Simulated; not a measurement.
**O2+ (doublet): trial inputs and their diagnosis**

3 inputs are run for O2+ (doublet) as typed; the log has to tell whether the result can be used and what must change.

The runs use an electronic-structure code, Gaussian basis; the settings change from run to run.

15 further runs of the same task are left out: 5 that didn't finish, 10 set aside as unsound or not needed.

### 1 What is computed

The geometry is a PBE0/def2-TZVP stationary point (not a proven minimum) of the parent state, kept for this charge and spin.

2 atoms, charge 1, spin multiplicity 2.

Atoms are counted from 1 here; the program's logs count them from 0.

Bond lengths: O1–O2 1.193 Å.

### 2 Try 1

in.yaml reads:

```yaml
crystal:
  periodic: [false, false, false]
  atoms:
    - {symbol: O, position_ang: [0.000000, 0.000000, 0.000000]}
    - {symbol: O, position_ang: [0.000000, 0.000000, 1.192971]}
basis:
  gaussian: {orbitals: "6-31++G**"}
total_charge: 1
magnetization: {spin_polarized: false, initial_magnetization: 2}
correlation: {method: sc_nevpt2, electrons: all, active_space: {window: {electrons: 1, orbitals: 9}}}
accuracy: high
```

Command:

```sh
dft run in.yaml --threads 1 --pin off --events-out ev --progress --plain --max-ram 2502MiB
```

The log of the run:

```text
Error: a molecule whose nuclei and cores have a total charge of 16 cannot have a net charge of 1 together with 2 unpaired electrons
```

It took 0.03 s on 1 thread of Arm Neoverse V1, shared host.

Diagnosis: The run was refused. The number of unpaired electrons doesn't fit the electron count. To mend it, make charge and initial_magnetization agree.

### 3 Try 2

in.yaml reads:

```yaml
crystal:
  periodic: [false, false, false]
  atoms:
    - {symbol: O, position_ang: [0.000000, 0.000000, 0.000000]}
    - {symbol: O, position_ang: [0.000000, 0.000000, 1.192971]}
basis:
  gaussian: {orbitals: "6-31G*"}
total_charge: 1
magnetization: {spin_polarized: false, initial_magnetization: 1}
correlation: {method: sc_nevpt2, electrons: outside_noble_gas}
output: {forces: true}
```

The command is unchanged.

The log of the run:

```text
Error: this correlation method needs an active space: name one as the reference
```

Run time: 0.03 s. Hardware: 1 thread of Arm Neoverse V1, shared host.

Diagnosis: The run was refused. This method needs an active space and has none. To mend it, add an active_space block.

### 4 Try 3

in.yaml reads:

```yaml
crystal:
  periodic: [false, false, false]
  atoms:
    - {symbol: O, position_ang: [0.000000, 0.000000, 0.000000]}
    - {symbol: O, position_ang: [0.000000, 0.000000, 2.254357]}
basis:
  gaussian: {orbitals: aug-cc-pVDZ, fitting: {mean_field: def2-universal-jkfit}}
total_charge: 1
magnetization: {spin_polarized: false, initial_magnetization: 1}
correlation: {method: bccd, electrons: valence}
scf: {lower_state_search: off}
output: {forces: true}
```

The command is unchanged.

The log of the run:

```text
Functional definition: HF
  name "HF"
  cite "Fock, Z. Phys. 61, 126 (1930) doi:10.1007/BF01340294"
  parent pbe
  exchange = exact_x
  correlation = 0
these checks for a lower state are left out or cut short: starts, cluster_reference, orbital_swaps, neighbouring_geometries, increment
154 factors; integrals over basis functions are off by at most 2.3e-1 eV
mean field evaluation 1: about -4041.9393 eV, gradient 8.5e0 eV
mean field evaluation 2: about -4042.2250 eV, gradient 2.4e0 eV
mean field evaluation 4: about -4042.2531 eV, gradient 1.1e-1 eV
mean field evaluation 8: about -4042.2531 eV, gradient 4.3e-3 eV
mean field evaluation 16: about -4051.3323 eV, gradient 2.5e0 eV
mean field -4051.40651664 eV, -148.8864433447 hartree, gradient 9.8e-8 eV, S^2 0.750000; 0 other end points of the search recorded, 0 dependent functions left out
2 core orbitals not correlated: weight in the atoms' cores, before any rotation towards them, 1.000 or more for the frozen orbitals, at most 0.000 for the correlated occupied ones
[... 1 line left out ...]
second order -6.81190504 eV of doubles, -0.08679728 eV of singles
[... 346 lines left out ...]
Error: not converged in 300 cycles: update norm 1.266e-1, energy change -5.161e0 eV, smallest ratio of the change in the update to the step in singles and doubles: 7.3e-3
```

It took 18 s on 1 thread of Arm Neoverse V1, shared host.

What is wrong: The run did not converge. The coordinates are scaled by the bohr-ångström factor. The shortest distance is 2.25 Å, against 1.19 Å in the geometry of step 1. To mend it, restore the coordinates in ångström.

### 5 Summary

| try | level | ended | cause | time |
| --- | --- | --- | --- | --- |
| 1 | NEVPT2(1,9)/6-31++G** | refused | the number of unpaired electrons doesn't fit the electron count | 0.03 s |
| 2 | 'sc_nevpt2'/6-31G* | refused | this method needs an active space and has none | 0.03 s |
| 3 | BCCD on ROHF/aug-cc-pVDZ | not converged | the coordinates are scaled by the bohr-ångström factor | 18 s |

2 refused, 1 not converged.
